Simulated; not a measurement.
# NH₄+ (singlet): correlated methods under varied settings at scale of all distances = 1.000

Aim: run NH₄+ (singlet) at one geometry under a spread of methods and options, and see what each costs and gives.

Computed with an electronic-structure code, Gaussian basis. Level: the settings change from run to run.

14 further runs of the same task are left out: 1 for a mislabelled method, 1 for a known fault of the program, 10 that didn't finish, 2 set aside as unsound or not needed.

### 1 What is computed

The geometry derives from a PBE0/def2-TZVP stationary point (not a proven minimum). All distances are scaled together.

5 atoms, charge 1, spin multiplicity 1.

Atoms are counted from 1 here; the program's logs count them from 0.

Bond lengths: N1–H2 1.024 Å, N1–H3 1.024 Å, N1–H4 1.024 Å, N1–H5 1.024 Å. Angles: H2–N1–H3 109.5°, H2–N1–H4 109.5°, H2–N1–H5 109.5°, H3–N1–H4 109.5°, H3–N1–H5 109.5°, H4–N1–H5 109.5°.

Geometry (Å):

```xyz
5

N     0.00000    0.00000    0.00000
H     0.59034    0.59230    0.59021
H    -0.59292   -0.58825    0.59168
H    -0.58898    0.58960   -0.59427
H     0.59156   -0.59365   -0.58763
```

### 2 HF/cc-pVDZ

in.yaml

```yaml
crystal:
  periodic: [false, false, false]
  atoms:
    - {symbol: N, position_ang: [0.000000, 0.000000, 0.000000]}
    - {symbol: H, position_ang: [0.590343, 0.592302, 0.590214]}
    - {symbol: H, position_ang: [-0.592921, -0.588246, 0.591684]}
    - {symbol: H, position_ang: [-0.588983, 0.589598, -0.594267]}
    - {symbol: H, position_ang: [0.591561, -0.593654, -0.587631]}
basis:
  gaussian: {orbitals: cc-pVDZ}
total_charge: 1
magnetization: {spin_polarized: false}
hamiltonian: {xc: hf}
scf: {lower_state_search: full}
output: {orbitals: {seedname: orbitals}}
```

Run with:

```
dft run in.yaml --threads 1 --pin off --events-out ev --progress --plain --max-ram 2393MiB
```

What it wrote:

```text
Functional definition: HF
  name "HF"
  cite "Fock, Z. Phys. 61, 126 (1930) doi:10.1007/BF01340294"
  parent pbe
  exchange = exact_x
  correlation = 0
304 factors; integrals over basis functions are off by at most 1.3e-3 eV
mean field evaluation 1: about -1534.8945 eV, gradient 4.5e1 eV
mean field evaluation 2: about -1534.8940 eV, gradient 4.5e1 eV
mean field evaluation 4: about -1538.6565 eV, gradient 1.7e0 eV
mean field evaluation 8: about -1538.6683 eV, gradient 1.1e-4 eV
mean field -1538.66827547 eV, -56.5450161766 hartree, gradient 2.0e-5 eV, S^2 0.000000; 0 other end points of the search recorded, 0 dependent functions left out
reference -1538.66827547 eV, -56.5450161766 hartree; 5, 5 occupied and 29, 29 virtual orbitals, 304 factors
Total energy: -1538.66827547 eV, -56.5450161766 hartree
```

It took 0.09 s on 1 thread of Intel Xeon Platinum 8375C at 2.90GHz, shared host.

### 3 BCCD on RHF/6-31G

Changes to in.yaml since step 2:

```diff
@@ -9,7 +9,6 @@
 basis:
-  gaussian: {orbitals: cc-pVDZ}
+  gaussian: {orbitals: 6-31G}
 total_charge: 1
 magnetization: {spin_polarized: false}
-hamiltonian: {xc: hf}
-scf: {lower_state_search: full}
-output: {orbitals: {seedname: orbitals}}
+correlation: {method: bccd, electrons: all}
+scf: {omitted_lower_state_checks: [cluster_reference]}
```

Same command.

What it wrote, cut to the lines that bear on the results:

```text
Functional definition: HF
  name "HF"
  cite "Fock, Z. Phys. 61, 126 (1930) doi:10.1007/BF01340294"
  parent pbe
[...]
260 factors; integrals over basis functions are off by at most 2.3e-4 eV
[...]
mean field -1537.88006243 eV, -56.5160498819 hartree, gradient 3.0e-6 eV, S^2 0.000000; 0 other end points of the search recorded, 0 dependent functions left out
reference -1537.88006243 eV, -56.5160498819 hartree; 5, 5 occupied and 12, 12 virtual orbitals, 260 factors
second order -3.23033538 eV of doubles, -0.00000000 eV of singles
cycle   1  -3.48831312 eV  change   -2.6e-1 eV  update   3.7e-2
[...]
cycle   7  -3.63716252 eV  change   -9.6e-6 eV  update   4.6e-6
Total energy: -1541.51722495 eV, -56.6497131392 hartree
Checks for a lower state left out: cluster_reference
```

Wall time 0.18 s (1 thread of Intel Xeon Platinum 8375C at 2.90GHz, shared host).

From the report: correlation -3.6372 eV; largest double amplitude 0.04.

### 4 MP2 on RHF/cc-pVDZ

Changes to in.yaml since step 3:

```diff
@@ -9,6 +9,6 @@
 basis:
-  gaussian: {orbitals: 6-31G}
+  gaussian: {orbitals: cc-pVDZ}
 total_charge: 1
 magnetization: {spin_polarized: false}
-correlation: {method: bccd, electrons: all}
-scf: {omitted_lower_state_checks: [cluster_reference]}
+correlation: {method: mp2, electrons: valence}
+scf: {lower_state_search: full}
```

Launched as before.

What it wrote:

```text
Functional definition: HF
  name "HF"
  cite "Fock, Z. Phys. 61, 126 (1930) doi:10.1007/BF01340294"
  parent pbe
  exchange = exact_x
  correlation = 0
304 factors; integrals over basis functions are off by at most 1.3e-3 eV
mean field evaluation 1: about -1534.8945 eV, gradient 4.5e1 eV
mean field evaluation 2: about -1534.8940 eV, gradient 4.5e1 eV
mean field evaluation 4: about -1538.6565 eV, gradient 1.7e0 eV
mean field evaluation 8: about -1538.6683 eV, gradient 1.1e-4 eV
mean field -1538.66827547 eV, -56.5450161766 hartree, gradient 8.0e-7 eV, S^2 0.000000; 0 other end points of the search recorded, 0 dependent functions left out
1 core orbitals not correlated: weight in the atoms' cores, before any rotation towards them, 1.000 or more for the frozen orbitals, at most 0.000 for the correlated occupied ones
reference -1538.66827547 eV, -56.5450161766 hartree; 4, 4 occupied and 29, 29 virtual orbitals, 304 factors
second order -5.04901541 eV of doubles, -0.00000000 eV of singles
Total energy: -1543.71729087 eV, -56.7305640705 hartree
```

It took 0.09 s on 1 thread of Intel Xeon Platinum 8375C at 2.90GHz, shared host.

### 5 MRCISD+Q(2,4)/STO-3G

Changes to in.yaml since step 4:

```diff
@@ -9,6 +9,4 @@
 basis:
-  gaussian: {orbitals: cc-pVDZ}
+  gaussian: {orbitals: STO-3G}
 total_charge: 1
-magnetization: {spin_polarized: false}
-correlation: {method: mp2, electrons: valence}
-scf: {lower_state_search: full}
+correlation: {method: fic_mrcisd_q, electrons: outside_noble_gas, active_space: {window: {electrons: 2, orbitals: 4}}}
```

Same command.

What it wrote, cut to the lines that bear on the results:

```text
Functional definition: HF
  name "HF"
  cite "Fock, Z. Phys. 61, 126 (1930) doi:10.1007/BF01340294"
  parent pbe
[...]
116 factors; integrals over basis functions are off by at most 5.2e-6 eV
[...]
mean field -1520.22526265 eV, -55.8672479566 hartree, gradient 4.7e-7 eV, S^2 0.000000; 0 other end points of the search recorded, 0 dependent functions left out
reference -1520.22526265 eV, -55.8672479566 hartree; 5, 5 occupied and 4, 4 virtual orbitals, 116 factors
state -1520.64333418 eV, -55.8826118020 hartree
contracted CI cycle   1: correlation 0.00000000 eV, 0.0000000000 hartree, residual 1.01e1 eV
contracted CI cycle   2: correlation -1.61468023 eV, -0.0593384040 hartree, residual 2.41e0 eV
contracted CI cycle   3: correlation -1.72141112 eV, -0.0632606920 hartree, residual 5.23e-1 eV
contracted CI cycle   4: correlation -1.72647351 eV, -0.0634467312 hartree, residual 1.29e-1 eV
contracted CI cycle   5: correlation -1.72674605 eV, -0.0634567468 hartree, residual 2.61e-2 eV
contracted CI cycle   6: correlation -1.72675687 eV, -0.0634571446 hartree, residual 3.55e-3 eV
contracted CI cycle   7: correlation -1.72675708 eV, -0.0634571523 hartree, residual 6.64e-4 eV
state -1520.64333418 eV, -55.8826118020 hartree; corrected -1522.42352984 eV, -55.9480327860 hartree
Total energy: -1522.42352984 eV, -55.9480327860 hartree
```

Wall time 0.33 s (1 thread of Intel Xeon Platinum 8375C at 2.90GHz, shared host).

From the report: 10 determinants; active occupations 1.98, 0.02, 0.00, 0.00.

### 6 CCSDT on RHF/cc-pVDZ

Changes to in.yaml since step 5:

```diff
@@ -9,4 +9,7 @@
 basis:
-  gaussian: {orbitals: STO-3G}
+  gaussian: {orbitals: cc-pVDZ}
 total_charge: 1
-correlation: {method: fic_mrcisd_q, electrons: outside_noble_gas, active_space: {window: {electrons: 2, orbitals: 4}}}
+magnetization: {spin_polarized: false}
+hamiltonian: {pseudopotentials: {relativity: scalar}}
+correlation: {method: ccsdt, electrons: all}
+scf: {lower_state_search: off}
```

Same command.

What it wrote, cut to the lines that bear on the results:

```text
Functional definition: HF
  name "HF"
  cite "Fock, Z. Phys. 61, 126 (1930) doi:10.1007/BF01340294"
  parent pbe
[...]
637 factors; integrals over basis functions are off by at most 1.1e-7 eV
[...]
mean field -1539.41009555 eV, -56.5722775620 hartree, gradient 8.0e-7 eV, S^2 0.000000; 0 other end points of the search recorded, 0 dependent functions left out
reference -1539.41009555 eV, -56.5722775620 hartree; 5, 5 occupied and 29, 29 virtual orbitals, 637 factors
second order -5.12707690 eV of doubles, -0.00000000 eV of singles
cycle   1  -5.47417923 eV  change   -3.5e-1 eV  update   4.2e-2
[...]
cycle   9  -5.72467761 eV  change    2.4e-7 eV  update   6.9e-7
Total energy: -1545.13477316 eV, -56.7826555838 hartree
Relativity: scalar
Checks for a lower state left out: stability, starts, cluster_reference, orbital_swaps, neighbouring_geometries, increment
```

It took 0.99 s on 1 thread of Intel Xeon Platinum 8375C at 2.90GHz, shared host.

From the report: correlation -5.7247 eV; T1 0.004; largest double amplitude 0.03.

### 7 BCCD on UHF/def2-TZVP

Changes to in.yaml since step 6:

```diff
@@ -9,7 +9,6 @@
 basis:
-  gaussian: {orbitals: cc-pVDZ}
+  gaussian: {orbitals: def2-TZVP}
 total_charge: 1
-magnetization: {spin_polarized: false}
-hamiltonian: {pseudopotentials: {relativity: scalar}}
-correlation: {method: ccsdt, electrons: all}
-scf: {lower_state_search: off}
+magnetization: {spin_polarized: true, initial_magnetization: 0}
+correlation: {method: bccd, electrons: outside_noble_gas}
+scf: {lower_state_search: light}
```

Launched as before.

What it wrote, cut to the lines that bear on the results:

```text
Functional definition: HF
  name "HF"
  cite "Fock, Z. Phys. 61, 126 (1930) doi:10.1007/BF01340294"
  parent pbe
[...]
399 factors; integrals over basis functions are off by at most 1.1e-3 eV
[...]
mean field -1539.15183524 eV, -56.5627866704 hartree, gradient 1.5e-6 eV, S^2 0.000000; 0 other end points of the search recorded, 0 dependent functions left out
1 core orbitals not correlated: weight in the atoms' cores, before any rotation towards them, 1.000 or more for the frozen orbitals, at most 0.000 for the correlated occupied ones
reference -1539.15183524 eV, -56.5627866704 hartree; 4, 4 occupied and 50, 50 virtual orbitals, 399 factors
second order -5.95658775 eV of doubles, -0.00000000 eV of singles
cycle   1  -6.25076112 eV  change   -2.9e-1 eV  update   3.7e-2
[...]
cycle   8  -6.39695035 eV  change   -4.5e-7 eV  update   1.1e-6
Total energy: -1545.54878559 eV, -56.7978702597 hartree
```

Wall time 1.1 s (1 thread of Intel Xeon Platinum 8375C at 2.90GHz, shared host).

From the report: ⟨S²⟩ of the determinant 0.000 (pure singlet: 0.00); correlation -6.3970 eV; largest double amplitude 0.03.

### 8 CCSDT(Q) on UHF/cc-pVDZ

Changes to in.yaml since step 7:

```diff
@@ -9,6 +9,6 @@
 basis:
-  gaussian: {orbitals: def2-TZVP}
+  gaussian: {orbitals: cc-pVDZ}
 total_charge: 1
 magnetization: {spin_polarized: true, initial_magnetization: 0}
-correlation: {method: bccd, electrons: outside_noble_gas}
-scf: {lower_state_search: light}
+correlation: {method: ccsdt_q, electrons: outside_noble_gas}
+scf: {omitted_lower_state_checks: [cluster_reference]}
```

Launched as before.

What it wrote, cut to the lines that bear on the results:

```text
Functional definition: HF
  name "HF"
  cite "Fock, Z. Phys. 61, 126 (1930) doi:10.1007/BF01340294"
  parent pbe
[...]
637 factors; integrals over basis functions are off by at most 1.1e-7 eV
[...]
mean field -1538.66827429 eV, -56.5450161333 hartree, gradient 6.3e-6 eV, S^2 0.000000; 0 other end points of the search recorded, 0 dependent functions left out
1 core orbitals not correlated: weight in the atoms' cores, before any rotation towards them, 1.000 or more for the frozen orbitals, at most 0.000 for the correlated occupied ones
reference -1538.66827429 eV, -56.5450161333 hartree; 4, 4 occupied and 29, 29 virtual orbitals, 637 factors
second order -5.04902572 eV of doubles, -0.00000000 eV of singles
cycle   1  -5.40201577 eV  change   -3.5e-1 eV  update   4.2e-2
[...]
cycle  10  -5.65203289 eV  change    8.2e-7 eV  update   1.8e-7
perturbative correction -0.00732524 eV, -0.0002691975 hartree
Total energy: -1544.32763241 eV, -56.7529937083 hartree
Checks for a lower state left out: cluster_reference
```

It took 4.1 s on 1 thread of Intel Xeon Platinum 8375C at 2.90GHz, shared host.

From the report: ⟨S²⟩ of the determinant 0.000 (pure singlet: 0.00); correlation -5.6594 eV; T1 0.005; largest double amplitude 0.03.

### 9 MRCISD+Q(4,4)/cc-pVDZ

Changes to in.yaml since step 8:

```diff
@@ -11,4 +11,2 @@
 total_charge: 1
-magnetization: {spin_polarized: true, initial_magnetization: 0}
-correlation: {method: ccsdt_q, electrons: outside_noble_gas}
-scf: {omitted_lower_state_checks: [cluster_reference]}
+correlation: {method: fic_mrcisd_q, electrons: outside_noble_gas, active_space: {window: {electrons: 4, orbitals: 4}}}
```

Same command.

What it wrote, cut to the lines that bear on the results:

```text
Functional definition: HF
  name "HF"
  cite "Fock, Z. Phys. 61, 126 (1930) doi:10.1007/BF01340294"
  parent pbe
[...]
304 factors; integrals over basis functions are off by at most 1.3e-3 eV
[...]
mean field -1538.66827547 eV, -56.5450161766 hartree, gradient 8.0e-7 eV, S^2 0.000000; 0 other end points of the search recorded, 0 dependent functions left out
reference -1538.66827547 eV, -56.5450161766 hartree; 5, 5 occupied and 29, 29 virtual orbitals, 304 factors
state -1539.77699760 eV, -56.5857609633 hartree
contracted CI cycle   1: correlation 0.00000000 eV, 0.0000000000 hartree, residual 2.11e1 eV
contracted CI cycle   2: correlation -4.17750342 eV, -0.1535204191 hartree, residual 3.85e0 eV
contracted CI cycle   3: correlation -4.32435742 eV, -0.1589172040 hartree, residual 8.88e-1 eV
contracted CI cycle   4: correlation -4.33291852 eV, -0.1592318188 hartree, residual 2.17e-1 eV
contracted CI cycle   5: correlation -4.33339667 eV, -0.1592493904 hartree, residual 5.49e-2 eV
contracted CI cycle   6: correlation -4.33342879 eV, -0.1592505707 hartree, residual 1.50e-2 eV
contracted CI cycle   7: correlation -4.33343116 eV, -0.1592506577 hartree, residual 4.10e-3 eV
contracted CI cycle   8: correlation -4.33343134 eV, -0.1592506643 hartree, residual 1.19e-3 eV
state -1539.77699760 eV, -56.5857609633 hartree; corrected -1544.32103349 eV, -56.7527512025 hartree
Total energy: -1544.32103349 eV, -56.7527512025 hartree
```

Wall time 0.63 s (1 thread of Intel Xeon Platinum 8375C at 2.90GHz, shared host).

From the report: 20 determinants; active occupations 1.98, 1.98, 0.02, 0.02.

### 10 CCSDT(Q)/B on UHF/cc-pVDZ

Changes to in.yaml since step 9:

```diff
@@ -11,2 +11,5 @@
 total_charge: 1
-correlation: {method: fic_mrcisd_q, electrons: outside_noble_gas, active_space: {window: {electrons: 4, orbitals: 4}}}
+magnetization: {spin_polarized: true, initial_magnetization: 0}
+correlation: {method: ccsdt_q_b, electrons: valence}
+accuracy: high
+scf: {lower_state_search: off}
```

Same command.

What it wrote, cut to the lines that bear on the results:

```text
Functional definition: HF
  name "HF"
  cite "Fock, Z. Phys. 61, 126 (1930) doi:10.1007/BF01340294"
  parent pbe
[...]
770 factors; integrals over basis functions are off by at most 2.7e-9 eV
[...]
mean field -1538.66827434 eV, -56.5450161354 hartree, gradient 8.8e-9 eV, S^2 0.000000; 0 other end points of the search recorded, 0 dependent functions left out
1 core orbitals not correlated: weight in the atoms' cores, before any rotation towards them, 1.000 or more for the frozen orbitals, at most 0.000 for the correlated occupied ones
reference -1538.66827434 eV, -56.5450161354 hartree; 4, 4 occupied and 29, 29 virtual orbitals, 770 factors
second order -5.04902573 eV of doubles, -0.00000000 eV of singles
cycle   1  -5.40201562 eV  change   -3.5e-1 eV  update   4.2e-2
[...]
cycle  17  -5.65203290 eV  change  -1.3e-10 eV  update  1.8e-10
perturbative correction -0.00729955 eV, -0.0002682536 hartree
Total energy: -1544.32760680 eV, -56.7529927671 hartree
Checks for a lower state left out: stability, starts, cluster_reference, orbital_swaps, neighbouring_geometries, increment
```

Run time: 6.5 s. Hardware: 1 thread of Intel Xeon Platinum 8375C at 2.90GHz, shared host; peak memory 0.25 GiB.

From the report: ⟨S²⟩ of the determinant 0.000 (pure singlet: 0.00); correlation -5.6593 eV; T1 0.005; largest double amplitude 0.03.

### 11 The runs in one table

Where basis and cores are those of an earlier RCCSDT(Q)/cc-pVDZ run (-1544.3276 eV), and the state is the same kind, the miss against it is given.

```csv
level,correlated,functions,energy (eV),from RCCSDT(Q) (meV),time
HF/cc-pVDZ,,34,-1538.6683,5659.4,0.09 s
BCCD on RHF/6-31G,all,17,-1541.5172,,0.18 s
MP2 on RHF/cc-pVDZ,valence,34,-1543.7173,610.3,0.09 s
"MRCISD+Q(2,4)/STO-3G",outside noble gas,9,-1522.4235,,0.33 s
CCSDT on RHF/cc-pVDZ (relativity set),all,34,-1545.1348,,0.99 s
BCCD on UHF/def2-TZVP,outside noble gas,55,-1545.5488,,1.1 s
CCSDT(Q) on UHF/cc-pVDZ,outside noble gas,34,-1544.3276,0.0,4.1 s
"MRCISD+Q(4,4)/cc-pVDZ",outside noble gas,34,-1544.3210,6.6,0.63 s
CCSDT(Q)/B on UHF/cc-pVDZ,valence,34,-1544.3276,0.0,6.5 s
```

### 12 Outcome

```
quantity                             value
    runs                                 9
quickest                HF/cc-pVDZ, 0.09 s
 slowest  CCSDT(Q)/B on UHF/cc-pVDZ, 6.5 s
```

**Reading.** Total energies in different bases, with other cores or another treatment of relativity can't be set against each other. CCSDT(Q)/B on UHF/cc-pVDZ took 73 times as long as HF/cc-pVDZ; the jobs differ in more than the method. Among the correlated runs with a miss given, it spans +0 to +610 meV. Hartree-Fock, CASSCF and CASCI lack dynamic correlation by design.
